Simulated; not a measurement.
For anthracene C14H10, r²SCAN (PAW) gives:

| Item | Result |
|---|---|
| volume per atom | 9.97 Å³/atom |
| enthalpy of formation (from graphite and H₂ gas; static lattice, no zero-point or thermal term) | 0.003 eV/atom |

**Question.** What does PBE0-D3(BJ) (plane waves, PAW) give for the same quantities?

**Answer.** 
- equilibrium volume per atom: 9.15 Å³/atom (shrinks by 8.2 %)
- formation enthalpy: -0.001 eV/atom (moves by -0.004 eV/atom)

For comparison: equilibrium volume per atom 9.51 Å³/atom (measured, temperature not stated, not corrected to a static lattice, from a published cell, temperature and pressure not stated; as tabulated in Pia et al. (2024), arXiv:2402.13059).

Changes are worked out from the printed values.

Unless a cell is named, each level is at its own relaxed cell.

Caveats: anthracene is an insulator, but the graphite reference in the formation enthalpy is a semimetal, for which hybrids are sensitive to the k mesh (PBE0-D3(BJ)); the cell comes from a level without a dispersion term, which matters for the spacing of layers, chains or molecules (r²SCAN). The program's density-functional and Hartree–Fock values are scalar-relativistic unless marked +SOC, with PAW data made under PBE.
